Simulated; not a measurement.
# CHAlO (triplet): PBE, r2SCAN, PBE0, B3LYP, wB97M-V over vertical spin and charge gaps, cc-pVTZ, part 2 of 3

Gaussian basis; cc-pVTZ, all electrons in the functionals. The steps go on from the part before.

## (13) PBE0, charge 0, singlet

in.yaml reads:

```yaml
crystal:
  periodic: [false, false, false]
  atoms:
    - {symbol: C, position_ang: [0.000000, 0.000000, 1.057693]}
    - {symbol: Al, position_ang: [0.000000, 0.000000, -0.799174]}
    - {symbol: O, position_ang: [0.000000, 0.000000, -2.396024]}
    - {symbol: H, position_ang: [0.000000, 0.000000, 2.137505]}
basis:
  gaussian: {orbitals: cc-pVTZ}
magnetization: {spin_polarized: true, initial_magnetization: 0}
hamiltonian: {xc: {name: PBE0}}
output: {forces: true, orbitals: {seedname: orbitals}}
```

On the command line:

```
$ dft run in.yaml --threads 1 --pin off --events-out ev --progress --plain --max-ram 4096MiB --backend cpu
```

Output, cut to the lines that bear on the results:

```text
Functional definition: PBE0
  name "PBE0"
  cite "Adamo & Barone, J. Chem. Phys. 110, 6158 (1999) doi:10.1063/1.478522"
  cite "Perdew, Burke & Ernzerhof, Phys. Rev. Lett. 77, 3865 (1996) doi:10.1103/PhysRevLett.77.3865"
  parent pbe
[...]
685 factors; their error is unknown
[...]
mean field -9687.57664452 eV, -356.0118752107 hartree, gradient 1.8e-5 eV, S^2 1.007767; 4 other end points of the search recorded, 0 dependent functions left out
[...]
Total energy: -9687.57667116 eV, -356.0118761898 hartree
Atom 0 at     0.000000     0.000000     1.057693 Å, force    -0.000000     0.000000    -0.016259 eV/Å
Atom 1 at     0.000000     0.000000    -0.799174 Å, force     0.000000     0.000000     0.379206 eV/Å
Atom 2 at     0.000000     0.000000    -2.396024 Å, force    -0.000000    -0.000000    -0.353429 eV/Å
Atom 3 at     0.000000     0.000000     2.137505 Å, force     0.000000    -0.000000    -0.009518 eV/Å
Dipole moment:     0.000000    -0.000000     1.103901 e Å
```

Run time: 14 s. Hardware: 1 thread of AMD EPYC 7R13, shared host; peak memory 0.25 GiB.

From the report: ⟨S²⟩ of the determinant 1.008 (pure singlet: 0.00). The determinant is far from a pure spin state, so its energy mixes those of several spin states (harmless only where they are near-degenerate, as at dissociation).

From charge 0, triplet: +40.3 kJ/mol.

## (14) PBE0, charge 0, quintet

Edit in.yaml of step 13 so:

```diff
@@ -9,3 +9,3 @@
   gaussian: {orbitals: cc-pVTZ}
-magnetization: {spin_polarized: true, initial_magnetization: 0}
+magnetization: {spin_polarized: true, initial_magnetization: 4}
 hamiltonian: {xc: {name: PBE0}}
```

On the command line:

```
$ dft run in.yaml --threads 2 --pin off --events-out ev --progress --plain --max-ram 24576MiB --backend cuda --devices 0, --max-vram 18GiB
```

Output, cut to the lines that bear on the results:

```text
Functional definition: PBE0
  name "PBE0"
  cite "Adamo & Barone, J. Chem. Phys. 110, 6158 (1999) doi:10.1063/1.478522"
  cite "Perdew, Burke & Ernzerhof, Phys. Rev. Lett. 77, 3865 (1996) doi:10.1103/PhysRevLett.77.3865"
  parent pbe
[...]
685 factors; their error is unknown
[...]
mean field -9684.81165312 eV, -355.9102636511 hartree, gradient 3.4e-5 eV, S^2 6.007982; 1 other end points of the search recorded, 0 dependent functions left out
[...]
Total energy: -9684.81168298 eV, -355.9102647483 hartree
Atom 0 at     0.000000     0.000000     1.057693 Å, force    -0.000000     0.000000     1.234036 eV/Å
Atom 1 at     0.000000     0.000000    -0.799174 Å, force    -0.000000    -0.000000     4.370734 eV/Å
Atom 2 at     0.000000     0.000000    -2.396024 Å, force    -0.000000     0.000000    -6.029348 eV/Å
Atom 3 at     0.000000     0.000000     2.137505 Å, force     0.000000    -0.000000     0.424578 eV/Å
Dipole moment:     0.000000    -0.000000     0.391384 e Å
```

It took 5.5 s on 1 × H100 (card shared with other runs) with 2 threads of AMD EPYC 7R13, shared host; peak host memory 0.8 GiB.

From the report: ⟨S²⟩ of the determinant 6.008 (pure quintet: 6.00).

From charge 0, triplet: +307.1 kJ/mol.

## (15) PBE0, charge 1, doublet

Edit in.yaml of step 14 so:

```diff
@@ -9,3 +9,4 @@
   gaussian: {orbitals: cc-pVTZ}
-magnetization: {spin_polarized: true, initial_magnetization: 4}
+total_charge: 1
+magnetization: {spin_polarized: true, initial_magnetization: 1}
 hamiltonian: {xc: {name: PBE0}}
```

Launched as before.

Output, cut to the lines that bear on the results:

```text
Functional definition: PBE0
  name "PBE0"
  cite "Adamo & Barone, J. Chem. Phys. 110, 6158 (1999) doi:10.1063/1.478522"
  cite "Perdew, Burke & Ernzerhof, Phys. Rev. Lett. 77, 3865 (1996) doi:10.1103/PhysRevLett.77.3865"
  parent pbe
[...]
685 factors; their error is unknown
[...]
mean field -9678.45918178 eV, -355.6768146353 hartree, gradient 2.4e-5 eV, S^2 1.696349; 9 other end points of the search recorded, 0 dependent functions left out
[...]
Total energy: -9678.45921183 eV, -355.6768157395 hartree
Atom 0 at     0.000000     0.000000     1.057693 Å, force    -0.000000     0.000000    -0.799422 eV/Å
Atom 1 at     0.000000     0.000000    -0.799174 Å, force     0.000000    -0.000000     4.698691 eV/Å
Atom 2 at     0.000000     0.000000    -2.396024 Å, force    -0.000000    -0.000000    -4.002606 eV/Å
Atom 3 at     0.000000     0.000000     2.137505 Å, force     0.000000    -0.000000     0.103337 eV/Å
Dipole moment:     0.000000    -0.000000     0.633067 e Å
```

Wall time 7.5 s (1 × H100 (card shared with other runs) with 2 threads of AMD EPYC 7R13, shared host); peak host memory 0.8 GiB.

From the report: ⟨S²⟩ of the determinant 1.696 (pure doublet: 0.75). The determinant is far from a pure spin state, so its energy mixes those of several spin states (harmless only where they are near-degenerate, as at dissociation).

From charge 0, triplet: +920.0 kJ/mol.

## (16) PBE0, charge 1, quartet

Edit in.yaml of step 15 so:

```diff
@@ -10,3 +10,3 @@
 total_charge: 1
-magnetization: {spin_polarized: true, initial_magnetization: 1}
+magnetization: {spin_polarized: true, initial_magnetization: 3}
 hamiltonian: {xc: {name: PBE0}}
```

The command is unchanged.

Output, cut to the lines that bear on the results:

```text
Functional definition: PBE0
  name "PBE0"
  cite "Adamo & Barone, J. Chem. Phys. 110, 6158 (1999) doi:10.1063/1.478522"
  cite "Perdew, Burke & Ernzerhof, Phys. Rev. Lett. 77, 3865 (1996) doi:10.1103/PhysRevLett.77.3865"
  parent pbe
[...]
685 factors; their error is unknown
[...]
mean field -9678.37702367 eV, -355.6737953805 hartree, gradient 1.2e-5 eV, S^2 3.761327; 3 other end points of the search recorded, 0 dependent functions left out
[...]
Total energy: -9678.37705387 eV, -355.6737964901 hartree
Atom 0 at     0.000000     0.000000     1.057693 Å, force     0.000000     0.000000    -0.939623 eV/Å
Atom 1 at     0.000000     0.000000    -0.799174 Å, force    -0.000000     0.000000     5.289722 eV/Å
Atom 2 at     0.000000     0.000000    -2.396024 Å, force     0.000000    -0.000000    -4.425454 eV/Å
Atom 3 at     0.000000     0.000000     2.137505 Å, force     0.000000    -0.000000     0.075354 eV/Å
Dipole moment:     0.000000    -0.000000     0.507339 e Å
```

Run time: 6 s. Hardware: 1 × H100 (card shared with other runs) with 2 threads of AMD EPYC 7R13, shared host; peak host memory 0.79 GiB.

From the report: ⟨S²⟩ of the determinant 3.761 (pure quartet: 3.75).

From charge 0, triplet: +927.9 kJ/mol.

## (17) B3LYP, charge 0, triplet

Edit in.yaml of step 16 so:

```diff
@@ -9,5 +9,3 @@
   gaussian: {orbitals: cc-pVTZ}
-total_charge: 1
-magnetization: {spin_polarized: true, initial_magnetization: 3}
-hamiltonian: {xc: {name: PBE0}}
-output: {forces: true, orbitals: {seedname: orbitals}}
+magnetization: {spin_polarized: true, initial_magnetization: 2}
+hamiltonian: {xc: {name: B3LYP}}
```

Same command.

Output, cut to the lines that bear on the results:

```text
Functional definition: B3LYP
  name "B3LYP"
  cite "Stephens, Devlin, Chabalowski & Frisch, J. Phys. Chem. 98, 11623 (1994) doi:10.1021/j100096a001"
  cite "Becke, Phys. Rev. A 38, 3098 (1988) doi:10.1103/PhysRevA.38.3098"
  cite "Lee, Yang & Parr, Phys. Rev. B 37, 785 (1988) doi:10.1103/PhysRevB.37.785"
  cite "Vosko, Wilk & Nusair, Can. J. Phys. 58, 1200 (1980) doi:10.1139/p80-159"
[...]
676 factors; their error is unknown
[...]
mean field -9695.32039803 eV, -356.2964529036 hartree, gradient 3.3e-5 eV, S^2 2.011766; 0 other end points of the search recorded, 0 dependent functions left out
reference -9695.32060171 eV, -356.2964603884 hartree; 15, 13 occupied and 93, 95 virtual orbitals, 676 factors
Total energy: -9695.32060171 eV, -356.2964603884 hartree
```

It took 9.5 s on 1 × H100 (card shared with other runs) with 2 threads of AMD EPYC 7R13, shared host; peak host memory 0.78 GiB.

From the report: ⟨S²⟩ of the determinant 2.012 (pure triplet: 2.00).

## (18) B3LYP, charge 0, singlet

Edit in.yaml of step 17 so:

```diff
@@ -9,3 +9,3 @@
   gaussian: {orbitals: cc-pVTZ}
-magnetization: {spin_polarized: true, initial_magnetization: 2}
+magnetization: {spin_polarized: true, initial_magnetization: 0}
 hamiltonian: {xc: {name: B3LYP}}
```

On the command line:

```
$ dft run in.yaml --threads 1 --pin off --events-out ev --progress --plain --max-ram 4096MiB --backend cpu
```

Output, cut to the lines that bear on the results:

```text
Functional definition: B3LYP
  name "B3LYP"
  cite "Stephens, Devlin, Chabalowski & Frisch, J. Phys. Chem. 98, 11623 (1994) doi:10.1021/j100096a001"
  cite "Becke, Phys. Rev. A 38, 3098 (1988) doi:10.1103/PhysRevA.38.3098"
  cite "Lee, Yang & Parr, Phys. Rev. B 37, 785 (1988) doi:10.1103/PhysRevB.37.785"
  cite "Vosko, Wilk & Nusair, Can. J. Phys. 58, 1200 (1980) doi:10.1139/p80-159"
[...]
676 factors; their error is unknown
[...]
mean field -9694.96692501 eV, -356.2834630096 hartree, gradient 1.0e-5 eV, S^2 1.006627; 6 other end points of the search recorded, 0 dependent functions left out
reference -9694.96712838 eV, -356.2834704831 hartree; 14, 14 occupied and 94, 94 virtual orbitals, 676 factors
Total energy: -9694.96712838 eV, -356.2834704831 hartree
```

Wall time 14 s (1 thread of AMD EPYC 7R13, shared host); peak memory 0.25 GiB.

From the report: ⟨S²⟩ of the determinant 1.007 (pure singlet: 0.00). The determinant is far from a pure spin state, so its energy mixes those of several spin states (harmless only where they are near-degenerate, as at dissociation).

From charge 0, triplet: +34.1 kJ/mol.

## (19) B3LYP, charge 0, quintet

Edit in.yaml of step 18 so:

```diff
@@ -9,3 +9,3 @@
   gaussian: {orbitals: cc-pVTZ}
-magnetization: {spin_polarized: true, initial_magnetization: 0}
+magnetization: {spin_polarized: true, initial_magnetization: 4}
 hamiltonian: {xc: {name: B3LYP}}
```

On the command line:

```
$ dft run in.yaml --threads 2 --pin off --events-out ev --progress --plain --max-ram 24576MiB --backend cuda --devices 0, --max-vram 18GiB
```

Output, cut to the lines that bear on the results:

```text
Functional definition: B3LYP
  name "B3LYP"
  cite "Stephens, Devlin, Chabalowski & Frisch, J. Phys. Chem. 98, 11623 (1994) doi:10.1021/j100096a001"
  cite "Becke, Phys. Rev. A 38, 3098 (1988) doi:10.1103/PhysRevA.38.3098"
  cite "Lee, Yang & Parr, Phys. Rev. B 37, 785 (1988) doi:10.1103/PhysRevB.37.785"
  cite "Vosko, Wilk & Nusair, Can. J. Phys. 58, 1200 (1980) doi:10.1139/p80-159"
[...]
676 factors; their error is unknown
[...]
mean field -9691.95283237 eV, -356.1726971479 hartree, gradient 3.5e-5 eV, S^2 6.006556; 1 other end points of the search recorded, 0 dependent functions left out
reference -9691.95304479 eV, -356.1727049545 hartree; 16, 12 occupied and 92, 96 virtual orbitals, 676 factors
Total energy: -9691.95304479 eV, -356.1727049545 hartree
```

It took 5.5 s on 1 × H100 (card shared with other runs) with 2 threads of AMD EPYC 7R13, shared host; peak host memory 0.77 GiB.

From the report: ⟨S²⟩ of the determinant 6.007 (pure quintet: 6.00).

From charge 0, triplet: +324.9 kJ/mol.

## (20) B3LYP, charge 1, doublet

Edit in.yaml of step 19 so:

```diff
@@ -9,3 +9,4 @@
   gaussian: {orbitals: cc-pVTZ}
-magnetization: {spin_polarized: true, initial_magnetization: 4}
+total_charge: 1
+magnetization: {spin_polarized: true, initial_magnetization: 1}
 hamiltonian: {xc: {name: B3LYP}}
```

The command is unchanged.

Output, cut to the lines that bear on the results:

```text
Functional definition: B3LYP
  name "B3LYP"
  cite "Stephens, Devlin, Chabalowski & Frisch, J. Phys. Chem. 98, 11623 (1994) doi:10.1021/j100096a001"
  cite "Becke, Phys. Rev. A 38, 3098 (1988) doi:10.1103/PhysRevA.38.3098"
  cite "Lee, Yang & Parr, Phys. Rev. B 37, 785 (1988) doi:10.1103/PhysRevB.37.785"
  cite "Vosko, Wilk & Nusair, Can. J. Phys. 58, 1200 (1980) doi:10.1139/p80-159"
[...]
676 factors; their error is unknown
[...]
mean field -9685.65374530 eV, -355.9412099680 hartree, gradient 1.4e-5 eV, S^2 1.623103; 9 other end points of the search recorded, 0 dependent functions left out
reference -9685.65395778 eV, -355.9412177765 hartree; 14, 13 occupied and 94, 95 virtual orbitals, 676 factors
Total energy: -9685.65395778 eV, -355.9412177765 hartree
```

It took 8 s on 1 × H100 (card shared with other runs) with 2 threads of AMD EPYC 7R13, shared host; peak host memory 0.79 GiB.

From the report: ⟨S²⟩ of the determinant 1.623 (pure doublet: 0.75). The determinant is far from a pure spin state, so its energy mixes those of several spin states (harmless only where they are near-degenerate, as at dissociation).

From charge 0, triplet: +932.7 kJ/mol.

## (21) B3LYP, charge 1, quartet

Edit in.yaml of step 20 so:

```diff
@@ -10,3 +10,3 @@
 total_charge: 1
-magnetization: {spin_polarized: true, initial_magnetization: 1}
+magnetization: {spin_polarized: true, initial_magnetization: 3}
 hamiltonian: {xc: {name: B3LYP}}
```

The command is unchanged.

Output, cut to the lines that bear on the results:

```text
Functional definition: B3LYP
  name "B3LYP"
  cite "Stephens, Devlin, Chabalowski & Frisch, J. Phys. Chem. 98, 11623 (1994) doi:10.1021/j100096a001"
  cite "Becke, Phys. Rev. A 38, 3098 (1988) doi:10.1103/PhysRevA.38.3098"
  cite "Lee, Yang & Parr, Phys. Rev. B 37, 785 (1988) doi:10.1103/PhysRevB.37.785"
  cite "Vosko, Wilk & Nusair, Can. J. Phys. 58, 1200 (1980) doi:10.1139/p80-159"
[...]
676 factors; their error is unknown
[...]
mean field -9685.50643543 eV, -355.9357964299 hartree, gradient 2.9e-5 eV, S^2 3.759601; 3 other end points of the search recorded, 0 dependent functions left out
reference -9685.50664709 eV, -355.9358042082 hartree; 15, 12 occupied and 93, 96 virtual orbitals, 676 factors
Total energy: -9685.50664709 eV, -355.9358042082 hartree
```

Wall time 6.5 s (1 × H100 (card shared with other runs) with 2 threads of AMD EPYC 7R13, shared host); peak host memory 0.78 GiB.

From the report: ⟨S²⟩ of the determinant 3.760 (pure quartet: 3.75).

From charge 0, triplet: +946.9 kJ/mol.

## (22) wB97M-V, charge 0, triplet

Edit in.yaml of step 21 so:

```diff
@@ -9,4 +9,4 @@
   gaussian: {orbitals: cc-pVTZ}
-total_charge: 1
-magnetization: {spin_polarized: true, initial_magnetization: 3}
-hamiltonian: {xc: {name: B3LYP}}
+magnetization: {spin_polarized: true, initial_magnetization: 2}
+hamiltonian: {xc: {name: wB97M-V}}
+output: {forces: true, orbitals: {seedname: orbitals}}
```

Launched as before.

Output:

```text
Functional definition: wB97M-V
  name "wB97M-V"
  cite "Mardirossian & Head-Gordon, J. Chem. Phys. 144, 214110 (2016) doi:10.1063/1.4952647"
  cite "Becke, J. Chem. Phys. 107, 8554 (1997) doi:10.1063/1.475007"
  cite "Vydrov & Van Voorhis, J. Chem. Phys. 133, 244103 (2010) doi:10.1063/1.3521275"
  # Of w^i u^j: cxij and so on, Table III.
  parameter omega = 0.3/bohr
  parameter cx = 0.15
  parameter cx01 = 1.007
  parameter cx10 = 0.259
  parameter css00 = 0.443
  parameter css04 = -1.437
  parameter css10 = -4.535
  parameter css20 = -3.390
  parameter css43 = 4.278
  parameter cos00 = 1.000
  parameter cos10 = 1.358
  parameter cos20 = 2.924
  parameter cos21 = -8.812
  parameter cos60 = -1.390
  parameter cos61 = 9.142
  parameter b = 6.0
  parameter c = 0.01
  gx(w, u) = 1 - cx + cx01*u + cx10*w
  gss(w, u) = css00 + css04*u^4 + css10*w + css20*w^2 + css43*w^4*u^3
  gos(w, u) = cos00 + cos10*w + (cos20 + cos21*u)*w^2 + (cos60 + cos61*u)*w^6
  exchange = spin_sum(e_x_unif_sr(omega)*gx(b97_w, b97_u_x)) + cx*exact_x_sr(omega) + exact_x_lr(omega)
  correlation = spin_sum(e_c_pw_mod_same_spin*gss(b97_w, b97_u_same))
      + integral(e_c_pw_mod_opposite_spin*gos(b97_w_opposite, b97_u_opposite)) + vv10(b, c)
664 factors; their error is unknown
150 factors; integrals over basis functions are off by at most 7.0e-5 eV
mean field evaluation 1: about -9684.3026 eV, gradient 4.8e1 eV
mean field evaluation 2: about -9617.2310 eV, gradient 1.2e2 eV
mean field evaluation 4: about -9693.1909 eV, gradient 4.0e0 eV
mean field evaluation 8: about -9693.2744 eV, gradient 8.4e-2 eV
mean field evaluation 16: about -9693.2745 eV, gradient 2.1e-4 eV
mean field -9693.27451285 eV, -356.2212680100 hartree, gradient 8.0e-5 eV, S^2 2.008970; 0 other end points of the search recorded, 0 dependent functions left out
the calculation of the forces begins
reference -9693.27455635 eV, -356.2212696085 hartree; 15, 13 occupied and 93, 95 virtual orbitals, 664 factors
Total energy: -9693.27455635 eV, -356.2212696085 hartree
Atom 0 at     0.000000     0.000000     1.057693 Å, force     0.000000    -0.000000     0.234498 eV/Å
Atom 1 at     0.000000     0.000000    -0.799174 Å, force     0.000000     0.000000     0.101261 eV/Å
Atom 2 at     0.000000     0.000000    -2.396024 Å, force    -0.000000    -0.000000    -0.206111 eV/Å
Atom 3 at     0.000000     0.000000     2.137505 Å, force    -0.000000    -0.000000    -0.129648 eV/Å
Dipole moment:     0.000000    -0.000000     1.153927 e Å
```

Run time: 16 s. Hardware: 1 × H100 (card shared with other runs) with 2 threads of AMD EPYC 7R13, shared host; peak host memory 0.85 GiB.

From the report: ⟨S²⟩ of the determinant 2.009 (pure triplet: 2.00).

## (23) wB97M-V, charge 0, singlet

Edit in.yaml of step 22 so:

```diff
@@ -9,3 +9,3 @@
   gaussian: {orbitals: cc-pVTZ}
-magnetization: {spin_polarized: true, initial_magnetization: 2}
+magnetization: {spin_polarized: true, initial_magnetization: 0}
 hamiltonian: {xc: {name: wB97M-V}}
```

On the command line:

```
$ dft run in.yaml --threads 1 --pin off --events-out ev --progress --plain --max-ram 4096MiB --backend cpu
```

Output:

```text
Functional definition: wB97M-V
  name "wB97M-V"
  cite "Mardirossian & Head-Gordon, J. Chem. Phys. 144, 214110 (2016) doi:10.1063/1.4952647"
  cite "Becke, J. Chem. Phys. 107, 8554 (1997) doi:10.1063/1.475007"
  cite "Vydrov & Van Voorhis, J. Chem. Phys. 133, 244103 (2010) doi:10.1063/1.3521275"
  # Of w^i u^j: cxij and so on, Table III.
  parameter omega = 0.3/bohr
  parameter cx = 0.15
  parameter cx01 = 1.007
  parameter cx10 = 0.259
  parameter css00 = 0.443
  parameter css04 = -1.437
  parameter css10 = -4.535
  parameter css20 = -3.390
  parameter css43 = 4.278
  parameter cos00 = 1.000
  parameter cos10 = 1.358
  parameter cos20 = 2.924
  parameter cos21 = -8.812
  parameter cos60 = -1.390
  parameter cos61 = 9.142
  parameter b = 6.0
  parameter c = 0.01
  gx(w, u) = 1 - cx + cx01*u + cx10*w
  gss(w, u) = css00 + css04*u^4 + css10*w + css20*w^2 + css43*w^4*u^3
  gos(w, u) = cos00 + cos10*w + (cos20 + cos21*u)*w^2 + (cos60 + cos61*u)*w^6
  exchange = spin_sum(e_x_unif_sr(omega)*gx(b97_w, b97_u_x)) + cx*exact_x_sr(omega) + exact_x_lr(omega)
  correlation = spin_sum(e_c_pw_mod_same_spin*gss(b97_w, b97_u_same))
      + integral(e_c_pw_mod_opposite_spin*gos(b97_w_opposite, b97_u_opposite)) + vv10(b, c)
664 factors; their error is unknown
150 factors; integrals over basis functions are off by at most 7.0e-5 eV
mean field evaluation 1: about -9682.7461 eV, gradient 4.8e1 eV
mean field evaluation 2: about -9602.2533 eV, gradient 1.2e2 eV
mean field evaluation 4: about -9691.7583 eV, gradient 5.0e0 eV
mean field evaluation 8: about -9691.8898 eV, gradient 2.0e-1 eV
mean field evaluation 16: about -9691.8933 eV, gradient 2.5e-3 eV
mean field evaluation 32: about -9691.7658 eV, gradient 3.3e0 eV
mean field -9692.66804103 eV, -356.1989805814 hartree, gradient 1.1e-5 eV, S^2 1.003876; 4 other end points of the search recorded, 0 dependent functions left out
the calculation of the forces begins
reference -9692.66808443 eV, -356.1989821766 hartree; 14, 14 occupied and 94, 94 virtual orbitals, 664 factors
Total energy: -9692.66808443 eV, -356.1989821766 hartree
Atom 0 at     0.000000     0.000000     1.057693 Å, force     0.000000    -0.000000     0.235530 eV/Å
Atom 1 at     0.000000     0.000000    -0.799174 Å, force     0.000000     0.000000     0.189666 eV/Å
Atom 2 at     0.000000     0.000000    -2.396024 Å, force     0.000000    -0.000000    -0.231989 eV/Å
Atom 3 at     0.000000     0.000000     2.137505 Å, force     0.000000     0.000000    -0.193207 eV/Å
Dipole moment:     0.000000    -0.000000     1.152693 e Å
```

Run time: 21 s. Hardware: 1 thread of AMD EPYC 7R13, shared host; peak memory 0.33 GiB.

From the report: ⟨S²⟩ of the determinant 1.004 (pure singlet: 0.00). The determinant is far from a pure spin state, so its energy mixes those of several spin states (harmless only where they are near-degenerate, as at dissociation).

From charge 0, triplet: +58.5 kJ/mol.

(Part 2 of 3 ends here.)
